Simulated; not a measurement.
# CH₃+: one structure at several levels

The atoms stand at a structure displaced at random from a GFN2-xTB minimum. How far do the functionals agree with CCSD(T) there?

The runs use an electronic-structure code, Gaussian basis; single points in def2-TZVPP.

Cores are frozen in the correlated methods.

**1. Starting geometry**

SMILES `[CH3+]`, 4 atoms, charge 1, spin multiplicity 1.

Atoms are counted from 1 here; the program's logs count them from 0.

Bond lengths: C1–H2 1.255 Å, C1–H3 0.939 Å, C1–H4 1.237 Å. Angles: H2–C1–H3 132.5°, H2–C1–H4 96.7°, H3–C1–H4 125.4°.

Coordinates:

| atom | x (Å) | y (Å) | z (Å) |
| --- | --- | --- | --- |
| C1 | -0.19480 | 0.00100 | 0.03770 |
| H2 | 0.33650 | 0.58830 | 1.01160 |
| H3 | -0.91510 | 0.22510 | -0.52130 |
| H4 | 0.80460 | -0.64330 | -0.30380 |

**2. CCSD(T)/def2-TZVPP**

File run/in.yaml:

```yaml
crystal:
  periodic: [false, false, false]
  atoms:
    - {symbol: C, position_ang: [-0.194800, 0.001000, 0.037700]}
    - {symbol: H, position_ang: [0.336500, 0.588300, 1.011600]}
    - {symbol: H, position_ang: [-0.915100, 0.225100, -0.521300]}
    - {symbol: H, position_ang: [0.804600, -0.643300, -0.303800]}
basis:
  gaussian: {orbitals: def2-TZVPP}
total_charge: 1
correlation: {method: ccsd_t}
output: {forces: true}
```

No record of the launch command was kept for these runs.

Output:

```text
Functional definition: HF
  name "HF"
  cite "Fock, Z. Phys. 61, 126 (1930) doi:10.1007/BF01340294"
  parent pbe
  exchange = exact_x
  correlation = 0
411 factors; integrals over basis functions are off by at most 8.8e-4 eV
mean field evaluation 1: about -1065.5644 eV, gradient 1.6e1 eV
mean field evaluation 2: about -1065.5638 eV, gradient 1.6e1 eV
mean field evaluation 4: about -1066.2312 eV, gradient 9.0e-1 eV
mean field evaluation 8: about -1066.2347 eV, gradient 1.9e-4 eV
mean field -1066.23470108 eV, -39.1834025450 hartree, gradient 2.8e-6 eV, S^2 0.000000; 0 other end points of the search recorded, 0 dependent functions left out
1 core orbitals not correlated: weight in the atoms' cores, before any rotation towards them, 1.000 or more for the frozen orbitals, at most 0.000 for the correlated occupied ones
reference -1066.23470108 eV, -39.1834025450 hartree; 3, 3 occupied and 69, 69 virtual orbitals, 411 factors
second order -3.67229139 eV of doubles, -0.00000000 eV of singles
cycle   1  -4.12878238 eV  change   -4.6e-1 eV  update   4.3e-2
cycle   2  -4.30131718 eV  change   -1.7e-1 eV  update   1.5e-2
cycle   3  -4.30686491 eV  change   -5.5e-3 eV  update   3.0e-3
cycle   4  -4.30694712 eV  change   -8.2e-5 eV  update   8.6e-4
cycle   5  -4.30689078 eV  change    5.6e-5 eV  update   3.5e-4
cycle   6  -4.30691967 eV  change   -2.9e-5 eV  update   1.4e-4
cycle   7  -4.30693012 eV  change   -1.0e-5 eV  update   5.3e-5
cycle   8  -4.30692463 eV  change    5.5e-6 eV  update   2.1e-5
cycle   9  -4.30691979 eV  change    4.8e-6 eV  update   8.5e-6
cycle  10  -4.30692334 eV  change   -3.6e-6 eV  update   4.1e-6
perturbative correction -0.09228545 eV, -0.0033914276 hartree
the calculation of the forces begins
mean field evaluation 16: about -1066.2357 eV, gradient 4.4e-2 eV
Total energy: -1070.63390987 eV, -39.3450704859 hartree
Atom 0 at    -0.194800     0.001000     0.037700 Å, force    13.040638    -0.904254     6.098061 eV/Å
Atom 1 at     0.336500     0.588300     1.011600 Å, force    -2.781926    -1.367857    -2.134756 eV/Å
Atom 2 at    -0.915100     0.225100    -0.521300 Å, force    -6.915044     1.496291    -4.299109 eV/Å
Atom 3 at     0.804600    -0.643300    -0.303800 Å, force    -3.343669     0.775820     0.335804 eV/Å
Dipole moment:     0.077611    -0.006237     0.037084 e Å
```

Wall time 0.5 s (4 threads, shared host); peak memory 0.21 GiB.

**3. PBE0-D4/def2-TZVPP**

run/in.yaml, as its differences from that of step 2:

```diff
@@ -10,3 +10,3 @@
 total_charge: 1
-correlation: {method: ccsd_t}
-output: {forces: true}
+hamiltonian: {xc: pbe0, dispersion: d4}
+output: {forces: true, orbitals: {seedname: orbitals}}
```

Output:

```text
Functional definition: PBE0
  name "PBE0"
  cite "Adamo & Barone, J. Chem. Phys. 110, 6158 (1999) doi:10.1063/1.478522"
  cite "Perdew, Burke & Ernzerhof, Phys. Rev. Lett. 77, 3865 (1996) doi:10.1103/PhysRevLett.77.3865"
[... 1 set-up line as earlier in the session ...]
  parameter a = 0.25
  parameter kappa = 0.804
  parameter beta = 0.06672455060314922
  exchange = (1 - a)*pbe_x(kappa = kappa, mu = beta*pi^2/3) + a*exact_x
  correlation = pbe_c(beta = beta)
357 factors; their error is unknown
mean field evaluation 1: about -1068.4224 eV, gradient 3.5e1 eV
mean field evaluation 2: about -1069.3448 eV, gradient 2.8e1 eV
mean field evaluation 4: about -1071.4629 eV, gradient 3.1e-1 eV
mean field evaluation 8: about -1071.4496 eV, gradient 1.1e-2 eV
mean field -1071.44963610 eV, -39.3750478721 hartree, gradient 3.3e-5 eV, S^2 0.000000; 0 other end points of the search recorded, 0 dependent functions left out
the calculation of the forces begins
reference -1071.44965503 eV, -39.3750485676 hartree; 4, 4 occupied and 69, 69 virtual orbitals, 357 factors
Total energy: -1071.45629579 eV, -39.3752926112 hartree
Atom 0 at    -0.194800     0.001000     0.037700 Å, force    13.096020    -0.899401     6.159248 eV/Å
Atom 1 at     0.336500     0.588300     1.011600 Å, force    -2.771692    -1.385857    -2.143339 eV/Å
Atom 2 at    -0.915100     0.225100    -0.521300 Å, force    -6.986177     1.506210    -4.360158 eV/Å
Atom 3 at     0.804600    -0.643300    -0.303800 Å, force    -3.338152     0.779048     0.344250 eV/Å
Dipole moment:     0.083354    -0.007918     0.039712 e Å
```

Wall time 0.15 s (4 threads, shared host).

**4. wB97M-V/def2-TZVPP**

run/in.yaml, as its differences from that of step 3:

```diff
@@ -10,3 +10,3 @@
 total_charge: 1
-hamiltonian: {xc: pbe0, dispersion: d4}
-output: {forces: true, orbitals: {seedname: orbitals}}
+hamiltonian: {xc: {name: wB97M-V}}
+output: {forces: true}
```

Output:

```text
Functional definition: wB97M-V
  name "wB97M-V"
  cite "Mardirossian & Head-Gordon, J. Chem. Phys. 144, 214110 (2016) doi:10.1063/1.4952647"
  cite "Becke, J. Chem. Phys. 107, 8554 (1997) doi:10.1063/1.475007"
  cite "Vydrov & Van Voorhis, J. Chem. Phys. 133, 244103 (2010) doi:10.1063/1.3521275"
  # Of w^i u^j: cxij and so on, Table III.
  parameter omega = 0.3/bohr
  parameter cx = 0.15
  parameter cx01 = 1.007
  parameter cx10 = 0.259
  parameter css00 = 0.443
  parameter css04 = -1.437
  parameter css10 = -4.535
  parameter css20 = -3.390
  parameter css43 = 4.278
  parameter cos00 = 1.000
  parameter cos10 = 1.358
  parameter cos20 = 2.924
  parameter cos21 = -8.812
  parameter cos60 = -1.390
  parameter cos61 = 9.142
  parameter b = 6.0
  parameter c = 0.01
  gx(w, u) = 1 - cx + cx01*u + cx10*w
  gss(w, u) = css00 + css04*u^4 + css10*w + css20*w^2 + css43*w^4*u^3
  gos(w, u) = cos00 + cos10*w + (cos20 + cos21*u)*w^2 + (cos60 + cos61*u)*w^6
  exchange = spin_sum(e_x_unif_sr(omega)*gx(b97_w, b97_u_x)) + cx*exact_x_sr(omega) + exact_x_lr(omega)
  correlation = spin_sum(e_c_pw_mod_same_spin*gss(b97_w, b97_u_same))
      + integral(e_c_pw_mod_opposite_spin*gos(b97_w_opposite, b97_u_opposite)) + vv10(b, c)
357 factors; their error is unknown
102 factors; integrals over basis functions are off by at most 1.6e-5 eV
mean field evaluation 1: about -1070.6157 eV, gradient 2.7e1 eV
mean field evaluation 2: about -1071.8140 eV, gradient 1.4e1 eV
mean field evaluation 4: about -1072.2480 eV, gradient 1.1e-1 eV
mean field evaluation 8: about -1072.2363 eV, gradient 4.4e-2 eV
mean field -1072.23626792 eV, -39.4039560581 hartree, gradient 3.4e-5 eV, S^2 0.000000; 0 other end points of the search recorded, 0 dependent functions left out
the calculation of the forces begins
reference -1072.23629754 eV, -39.4039571467 hartree; 4, 4 occupied and 69, 69 virtual orbitals, 357 factors
Total energy: -1072.23629754 eV, -39.4039571467 hartree
Atom 0 at    -0.194800     0.001000     0.037700 Å, force    12.953874    -0.875152     6.062939 eV/Å
Atom 1 at     0.336500     0.588300     1.011600 Å, force    -2.766624    -1.406829    -2.179497 eV/Å
Atom 2 at    -0.915100     0.225100    -0.521300 Å, force    -6.822732     1.464911    -4.249316 eV/Å
Atom 3 at     0.804600    -0.643300    -0.303800 Å, force    -3.364518     0.817070     0.365874 eV/Å
Dipole moment:     0.083288    -0.007650     0.040132 e Å
```

Wall time 0.35 s (4 threads, shared host).

**5. r2SCAN-D4/def2-TZVPP**

run/in.yaml, as its differences from that of step 4:

```diff
@@ -10,3 +10,3 @@
 total_charge: 1
-hamiltonian: {xc: {name: wB97M-V}}
+hamiltonian: {xc: r2scan, dispersion: d4}
 output: {forces: true}
```

The log in run was not kept; the run's report gives a total energy of -1072.089111 eV.

Wall time 0.25 s (4 threads, shared host).

**6. PBE-D4/def2-TZVPP**

run/in.yaml, as its differences from that of step 5:

```diff
@@ -10,3 +10,3 @@
 total_charge: 1
-hamiltonian: {xc: r2scan, dispersion: d4}
+hamiltonian: {xc: pbe, dispersion: d4}
 output: {forces: true}
```

The log in run was not kept; the run's report gives a total energy of -1071.185433 eV.

Wall time 0.15 s (4 threads, shared host).

**7. CAM-B3LYP-D4/def2-TZVPP**

run/in.yaml, as its differences from that of step 6:

```diff
@@ -10,3 +10,3 @@
 total_charge: 1
-hamiltonian: {xc: pbe, dispersion: d4}
+hamiltonian: {xc: {name: CAM-B3LYP}, dispersion: d4}
 output: {forces: true}
```

Output:

```text
Functional definition: CAM-B3LYP
  name "CAM-B3LYP"
  cite "Yanai, Tew & Handy, Chem. Phys. Lett. 393, 51 (2004) doi:10.1016/j.cplett.2004.06.011"
  cite "Iikura, Tsuneda, Yanai & Hirao, J. Chem. Phys. 115, 3540 (2001) doi:10.1063/1.1383587"
  cite "Becke, Phys. Rev. A 38, 3098 (1988) doi:10.1103/PhysRevA.38.3098"
  cite "Lee, Yang & Parr, Phys. Rev. B 37, 785 (1988) doi:10.1103/PhysRevB.37.785"
  cite "Vosko, Wilk & Nusair, Can. J. Phys. 58, 1200 (1980) doi:10.1139/p80-159"
  parameter alpha = 0.19
  parameter beta = 0.46
  parameter omega = 0.33/bohr
  parameter ac = 0.81
  # Exact exchange under (alpha + beta erf(omega r))/r, Becke's under what is left of 1/r.
  exchange = (1 - alpha - beta)*b88_x + beta*b88_x_sr(omega) + alpha*exact_x + beta*exact_x_lr(omega)
  correlation = (1 - ac)*vwn5_c + ac*lyp_c
357 factors; their error is unknown
102 factors; integrals over basis functions are off by at most 1.4e-5 eV
mean field evaluation 1: about -1069.9169 eV, gradient 3.2e1 eV
mean field evaluation 2: about -1071.2721 eV, gradient 2.0e1 eV
mean field evaluation 4: about -1072.2690 eV, gradient 1.3e-1 eV
mean field evaluation 8: about -1072.2542 eV, gradient 4.4e-2 eV
mean field -1072.25421482 eV, -39.4046155946 hartree, gradient 1.8e-5 eV, S^2 0.000000; 0 other end points of the search recorded, 0 dependent functions left out
the calculation of the forces begins
reference -1072.25429220 eV, -39.4046184382 hartree; 4, 4 occupied and 69, 69 virtual orbitals, 357 factors
Total energy: -1072.26069482 eV, -39.4048537301 hartree
Atom 0 at    -0.194800     0.001000     0.037700 Å, force    13.051921    -0.868956     6.090057 eV/Å
Atom 1 at     0.336500     0.588300     1.011600 Å, force    -2.792558    -1.391035    -2.154939 eV/Å
Atom 2 at    -0.915100     0.225100    -0.521300 Å, force    -6.891617     1.473641    -4.280105 eV/Å
Atom 3 at     0.804600    -0.643300    -0.303800 Å, force    -3.367746     0.786351     0.344987 eV/Å
Dipole moment:     0.086665    -0.007542     0.040761 e Å
```

It took 0.2 s on 4 threads, shared host.

**8. revPBE-D4/def2-TZVPP**

run/in.yaml, as its differences from that of step 7:

```diff
@@ -10,3 +10,3 @@
 total_charge: 1
-hamiltonian: {xc: {name: CAM-B3LYP}, dispersion: d4}
+hamiltonian: {xc: {name: revPBE}, dispersion: d4}
 output: {forces: true}
```

The log in run was not kept; the run's report gives a total energy of -1072.725645 eV.

Wall time 0.15 s (4 threads, shared host).

**9. Comparison**

| method | RMS force component (eV/Å) | RMS error against CCSD(T) (eV/Å) | angle to CCSD(T) forces (°) |
| --- | --- | --- | --- |
| CCSD(T) | 5.022 | reference | reference |
| PBE0-D4 | 5.053 | 0.037 | 0.2 |
| wB97M-V | 4.988 | 0.049 | 0.4 |
| r2SCAN-D4 | 5.016 | 0.019 | 0.2 |
| PBE-D4 | 4.974 | 0.171 | 1.9 |
| CAM-B3LYP-D4 | 5.022 | 0.020 | 0.2 |
| revPBE-D4 | 4.981 | 0.169 | 1.9 |

Energy less the free neutral atoms in their ground states at the same level (atoms from separate runs):

Differences are taken before rounding.

| method | rung | energy less atoms (kcal/mol) | from CCSD(T) (kcal/mol) |
| --- | --- | --- | --- |
| PBE-D4 | GGA | -44.3 | -3.7 |
| revPBE-D4 | GGA | -40.1 | +0.4 |
| r2SCAN-D4 | meta-GGA | -41.3 | -0.8 |
| PBE0-D4 | hybrid | -41.9 | -1.4 |
| CAM-B3LYP-D4 | range-separated hybrid | -44.8 | -4.3 |
| wB97M-V | range-separated hybrid | -47.2 | -6.7 |
| Hartree-Fock | wavefunction | 5.3 | +45.9 |
| MP2 | wavefunction | -37.9 | +2.7 |
| CCSD | wavefunction | -39.7 | +0.9 |
| CCSD(T) | wavefunction | -40.5 | 0 |

What each level took, beside its miss in the forces (shared host):

| method | time | RMS force error (eV/Å) |
| --- | --- | --- |
| CCSD(T) | 0.5 s | 0 |
| PBE0-D4 | 0.15 s | 0.037 |
| wB97M-V | 0.35 s | 0.049 |
| r2SCAN-D4 | 0.25 s | 0.019 |
| PBE-D4 | 0.15 s | 0.171 |
| CAM-B3LYP-D4 | 0.2 s | 0.020 |
| revPBE-D4 | 0.15 s | 0.169 |

**10. Outcome**

| quantity | value |
| --- | --- |
| energy less free atoms, CCSD(T)/def2-TZVPP | -40.5 kcal/mol |
| RMS force component | 4.974 to 5.053 eV/Å over the methods |
| RMS force error | PBE0-D4 0.037, wB97M-V 0.049, r2SCAN-D4 0.019, PBE-D4 0.171, CAM-B3LYP-D4 0.020, revPBE-D4 0.169 eV/Å |
| HOMO and LUMO, PBE0-D4 | -19.57 and -12.98 eV |
| T1 diagnostic | 0.006 |

**Reading.** Against CCSD(T) the functionals' energies less atoms differ by -6.7 to +0.4 kcal/mol, PBE-D4 by -3.7 kcal/mol. The reference is not at the basis limit: in triple zeta CCSD(T) underbinds, which counts against methods that bind more; the gaps are no ranking. For forces r2SCAN-D4 does best and PBE-D4 worst. Frozen-core CCSD(T) forces in triple zeta carry basis errors of their own, and this is one geometry, so small gaps rank nothing.
